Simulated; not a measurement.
# LiH2+ (singlet): one geometry, many settings at scale of all distances = 1.763, part 2 of 2

Gaussian basis; the settings change from run to run.

## (7) NEVPT2(2,7)/6-31++G**

Contents of in.yaml:

```yaml
crystal:
  periodic: [false, false, false]
  atoms:
    - {symbol: Li, position_ang: [0.000000, 0.000000, -0.775247]}
    - {symbol: H, position_ang: [0.000000, 0.664857, 2.669301]}
    - {symbol: H, position_ang: [0.000000, -0.664857, 2.669301]}
basis:
  gaussian: {orbitals: "6-31++G**", fitting: {mean_field: def2-universal-jkfit}, point_charges: [{charge: -1.00, position_ang: [3.269, 0.674, -0.666]}]}
total_charge: 1
correlation: {method: sc_nevpt2, electrons: valence, active_space: {window: {electrons: 2, orbitals: 7}, states: [{multiplicity: 1, weights: [0.5, 0.5, 1, 1]}, {multiplicity: 3, weights: [1]}]}}
scf: {lower_state_search: off}
output: {forces: true}
```

Command:

```sh
> dft run in.yaml --threads 1 --pin off --events-out ev --progress --plain --max-ram 2393MiB
```

Output:

```text
Functional definition: HF
  name "HF"
  cite "Fock, Z. Phys. 61, 126 (1930) doi:10.1007/BF01340294"
  parent pbe
  exchange = exact_x
  correlation = 0
these checks for a lower state are left out or cut short: stability, starts, cluster_reference, orbital_swaps, neighbouring_geometries, increment
87 factors; integrals over basis functions are off by at most 6.0e-1 eV
mean field evaluation 1: about -229.3763 eV, gradient 2.7e0 eV
mean field evaluation 2: about -229.4047 eV, gradient 4.3e-1 eV
mean field evaluation 4: about -229.4057 eV, gradient 1.0e-5 eV
mean field -229.40574459 eV, -8.4305056169 hartree, gradient 1.3e-6 eV, S^2 0.000000; 0 other end points of the search recorded, 0 dependent functions left out
reference -229.40574459 eV, -8.4305056169 hartree; 2, 2 occupied and 29, 29 virtual orbitals, 87 factors
state -230.59512778 eV, -8.4742146429 hartree
state -221.77511793 eV, -8.1500852595 hartree
state -220.83407208 eV, -8.1155024621 hartree
state -219.20565032 eV, -8.0556590665 hartree
state -230.59512778 eV, -8.4742146429 hartree; corrected -230.69893269 eV, -8.4780294031 hartree
state -221.77511793 eV, -8.1500852595 hartree; corrected -221.79888662 eV, -8.1509587426 hartree
state -220.83407208 eV, -8.1155024621 hartree; corrected -220.95749374 eV, -8.1200381246 hartree
state -219.20565032 eV, -8.0556590665 hartree; corrected -219.23129651 eV, -8.0566015465 hartree
state -226.76016007 eV, -8.3332821789 hartree
state -226.76016007 eV, -8.3332821789 hartree; corrected -226.79317288 eV, -8.3344953775 hartree
the calculation of the forces begins
Total energy: -223.30771820 eV, -8.2064072803 hartree
Atom 0 at     0.000000     0.000000    -0.775247 Å, force     0.986656     0.213741    -0.185890 eV/Å
Atom 1 at     0.000000     0.664857     2.669301 Å, force     0.068837    -0.383492     0.012484 eV/Å
Atom 2 at     0.000000    -0.664857     2.669301 Å, force     0.080916     0.406512     0.053589 eV/Å
Dipole moment:     0.243064     0.050759    -0.034254 e Å
Checks for a lower state left out: stability, starts, cluster_reference, orbital_swaps, neighbouring_geometries, increment
```

It took 0.72 s on 1 thread of Intel Xeon at 2.60GHz, shared host.

From the report: 49 determinants; active occupations (of the averaged states) 1.10, 0.47, 0.25, 0.13, 0.05, 0.00, 0.00.

## (8) CCSD on RHF/6-31G*

Contents of in.yaml:

```yaml
crystal:
  periodic: [false, false, false]
  atoms:
    - {symbol: Li, position_ang: [0.000000, 0.000000, -0.775247]}
    - {symbol: H, position_ang: [0.000000, 0.664857, 2.669301]}
    - {symbol: H, position_ang: [0.000000, -0.664857, 2.669301]}
basis:
  gaussian: {orbitals: "6-31G*"}
total_charge: 1
magnetization: {spin_polarized: false}
correlation: {method: ccsd, electrons: outside_noble_gas, diis_vectors: 2}
scf: {lower_state_search: light}
output: {forces: true}
```

Launched as before.

Output:

```text
Functional definition: HF
  name "HF"
  cite "Fock, Z. Phys. 61, 126 (1930) doi:10.1007/BF01340294"
  parent pbe
  exchange = exact_x
  correlation = 0
205 factors; integrals over basis functions are off by at most 7.4e-4 eV
mean field evaluation 1: about -225.0085 eV, gradient 2.3e0 eV
mean field evaluation 2: about -225.0075 eV, gradient 2.3e0 eV
mean field evaluation 4: about -225.0437 eV, gradient 7.5e-2 eV
mean field evaluation 8: about -225.0437 eV, gradient 1.7e-6 eV
mean field -225.04365084 eV, -8.2702016283 hartree, gradient 1.8e-6 eV, S^2 0.000000; 0 other end points of the search recorded, 0 dependent functions left out; unrestricted orbitals would lower it
mean field evaluation 16: about -225.1131 eV, gradient 2.3e0 eV
1 core orbitals not correlated: weight in the atoms' cores, before any rotation towards them, 1.000 or more for the frozen orbitals, at most 0.000 for the correlated occupied ones
reference -225.04365084 eV, -8.2702016283 hartree; 1, 1 occupied and 17, 17 virtual orbitals, 205 factors
second order -0.69153430 eV of doubles, -0.00000000 eV of singles
cycle   1  -0.96171836 eV  change   -2.7e-1 eV  update   6.5e-2
cycle   2  -1.22689397 eV  change   -2.7e-1 eV  update   3.4e-2
cycle   3  -1.22282178 eV  change    4.1e-3 eV  update   2.5e-3
cycle   4  -1.22569398 eV  change   -2.9e-3 eV  update   7.8e-4
cycle   5  -1.22534053 eV  change    3.5e-4 eV  update   2.3e-4
cycle   6  -1.22548541 eV  change   -1.4e-4 eV  update   4.9e-5
cycle   7  -1.22548278 eV  change    2.6e-6 eV  update   1.0e-5
cycle   8  -1.22548091 eV  change    1.9e-6 eV  update   3.5e-6
cycle   9  -1.22547746 eV  change    3.4e-6 eV  update   1.4e-6
cycle  10  -1.22547589 eV  change    1.6e-6 eV  update   4.6e-7
cycle  11  -1.22547529 eV  change    6.0e-7 eV  update   1.9e-7
the calculation of the forces begins
Total energy: -226.26912613 eV, -8.3152370147 hartree
Atom 0 at     0.000000     0.000000    -0.775247 Å, force     0.000000    -0.000000     0.095991 eV/Å
Atom 1 at     0.000000     0.664857     2.669301 Å, force     0.000000    -3.757981    -0.047996 eV/Å
Atom 2 at     0.000000    -0.664857     2.669301 Å, force     0.000000     3.757981    -0.047996 eV/Å
Dipole moment:     0.000000     0.000000    -1.320841 e Å
```

Wall time 0.18 s (1 thread of Intel Xeon at 2.60GHz, shared host).

From the report: correlation -1.2255 eV; T1 0.021; largest double amplitude 0.20.

## (9) CCSDTQ/cc-pVDZ

Contents of in.yaml:

```yaml
crystal:
  periodic: [false, false, false]
  atoms:
    - {symbol: Li, position_ang: [0.000000, 0.000000, -0.775247]}
    - {symbol: H, position_ang: [0.000000, 0.664857, 2.669301]}
    - {symbol: H, position_ang: [0.000000, -0.664857, 2.669301]}
basis:
  gaussian: {orbitals: cc-pVDZ}
total_charge: 1
magnetization: {spin_polarized: false}
hamiltonian: {xc: {name: B3LYP}}
correlation: {method: ccsdtq, electrons: valence, diis_vectors: 2}
scf: {lower_state_search: off}
```

Launched as before.

Output:

```text
Functional definition: B3LYP
  name "B3LYP"
  cite "Stephens, Devlin, Chabalowski & Frisch, J. Phys. Chem. 98, 11623 (1994) doi:10.1021/j100096a001"
  cite "Becke, Phys. Rev. A 38, 3098 (1988) doi:10.1103/PhysRevA.38.3098"
  cite "Lee, Yang & Parr, Phys. Rev. B 37, 785 (1988) doi:10.1103/PhysRevB.37.785"
  cite "Vosko, Wilk & Nusair, Can. J. Phys. 58, 1200 (1980) doi:10.1139/p80-159"
  parameter a0 = 0.2
  parameter ax = 0.72
  parameter ac = 0.81
  exchange = (1 - a0 - ax)*slater_x + ax*b88_x + a0*exact_x
  correlation = (1 - ac)*vwn_rpa_c + ac*lyp_c
these checks for a lower state are left out or cut short: stability, starts, cluster_reference, orbital_swaps, neighbouring_geometries, increment
400 factors; integrals over basis functions are off by at most 1.1e-7 eV
mean field evaluation 1: about -227.7457 eV, gradient 7.9e0 eV
mean field evaluation 2: about -227.7444 eV, gradient 7.9e0 eV
mean field evaluation 4: about -228.0967 eV, gradient 2.4e-2 eV
mean field evaluation 8: about -228.0966 eV, gradient 7.8e-5 eV
mean field -228.09656981 eV, -8.3823943312 hartree, gradient 5.5e-6 eV, S^2 0.000000; 0 other end points of the search recorded, 0 dependent functions left out
reference -225.13219198 eV, -8.2734554553 hartree; 2, 2 occupied and 22, 22 virtual orbitals, 400 factors
second order -0.93582921 eV of doubles, -0.04643441 eV of singles
cycle   1  -1.21020378 eV  change   -2.3e-1 eV  update   5.6e-2
cycle   2  -1.41140344 eV  change   -2.0e-1 eV  update   2.9e-2
cycle   3  -1.41499270 eV  change   -3.6e-3 eV  update   3.0e-3
cycle   4  -1.41634491 eV  change   -1.4e-3 eV  update   7.8e-4
cycle   5  -1.41630765 eV  change    3.7e-5 eV  update   3.0e-4
cycle   6  -1.41623111 eV  change    7.7e-5 eV  update   9.4e-5
cycle   7  -1.41613473 eV  change    9.6e-5 eV  update   4.0e-5
cycle   8  -1.41607846 eV  change    5.6e-5 eV  update   1.9e-5
cycle   9  -1.41604591 eV  change    3.3e-5 eV  update   8.7e-6
cycle  10  -1.41603262 eV  change    1.3e-5 eV  update   3.7e-6
cycle  11  -1.41603009 eV  change    2.5e-6 eV  update   1.4e-6
cycle  12  -1.41602993 eV  change    1.6e-7 eV  update   5.2e-7
cycle  13  -1.41603025 eV  change   -3.2e-7 eV  update   2.2e-7
cycle  14  -1.41603064 eV  change   -3.9e-7 eV  update   1.3e-7
cycle  15  -1.41603072 eV  change   -8.0e-8 eV  update   4.7e-8
Total energy: -226.54822271 eV, -8.3254936245 hartree
Checks for a lower state left out: stability, starts, cluster_reference, orbital_swaps, neighbouring_geometries, increment
```

Run time: 1.5 s. Hardware: 1 thread of Intel Xeon at 2.60GHz, shared host.

From the report: correlation -1.4160 eV; T1 0.012; largest double amplitude 0.17. The orbitals are Kohn-Sham ones, so correlation energy and T1 don't compare with those on Hartree-Fock orbitals.

## (10) HF/pcseg-2

Contents of in.yaml:

```yaml
crystal:
  periodic: [false, false, false]
  atoms:
    - {symbol: Li, position_ang: [0.000000, 0.000000, -0.775247]}
    - {symbol: H, position_ang: [0.000000, 0.664857, 2.669301]}
    - {symbol: H, position_ang: [0.000000, -0.664857, 2.669301]}
basis:
  gaussian: {orbitals: pcseg-2}
total_charge: 1
magnetization: {spin_polarized: false}
hamiltonian: {xc: hf}
output: {orbitals: {seedname: orbitals}}
```

The command is unchanged.

Output:

```text
Functional definition: HF
  name "HF"
  cite "Fock, Z. Phys. 61, 126 (1930) doi:10.1007/BF01340294"
  parent pbe
  exchange = exact_x
  correlation = 0
260 factors; their error is unknown
mean field evaluation 1: about -225.1762 eV, gradient 2.6e0 eV
mean field evaluation 2: about -225.2030 eV, gradient 4.2e-1 eV
mean field evaluation 4: about -225.1826 eV, gradient 2.6e-1 eV
mean field evaluation 8: about -225.1537 eV, gradient 2.6e0 eV
mean field -225.18271689 eV, -8.2753122113 hartree, gradient 6.4e-6 eV, S^2 0.000000; 0 other end points of the search recorded, 0 dependent functions left out
reference -225.18271689 eV, -8.2753122113 hartree; 2, 2 occupied and 41, 41 virtual orbitals, 260 factors
Total energy: -225.18271689 eV, -8.2753122113 hartree
```

Run time: 0.09 s. Hardware: 1 thread of Intel Xeon at 2.60GHz, shared host.

## (11) The runs in one table

```
                                                                level         correlated  functions  energy (eV)    time
                         CASCI(4,7)/6-31G (lowest root of an average)                            13    -225.8161  0.09 s
                                               BCCD(T) on RHF/cc-pVTZ                all         58    -227.0591  0.51 s
                                                        CISDTQ/STO-3G  outside noble gas          7    -222.3530  0.06 s
                                               CCSDT(Q) on UHF/STO-3G            valence          7    -222.3588   1.4 s
                                                   CASSCF(2,2)/STO-3G                             7    -222.3493  0.09 s
NEVPT2(2,7)/6-31++G** (mean of several states, beside a point charge)            valence         31    -223.3077  0.72 s
                                                   CCSD on RHF/6-31G*  outside noble gas         19    -226.2691  0.18 s
                                   CCSDTQ/cc-pVDZ (on B3LYP orbitals)            valence         24    -226.5482   1.5 s
                                                           HF/pcseg-2                            43    -225.1827  0.09 s
```

## (12) Outcome

What follows sums up all 2 parts.

```
quantity                                      value
    runs                                          9
quickest                      CISDTQ/STO-3G, 0.06 s
 slowest  CCSDTQ/cc-pVDZ (on B3LYP orbitals), 1.5 s
```

Total energies in different bases, with other cores or another treatment of relativity can't be set against each other. CCSDTQ/cc-pVDZ (on B3LYP orbitals) took 25 times as long as CISDTQ/STO-3G; the jobs differ in more than the method.
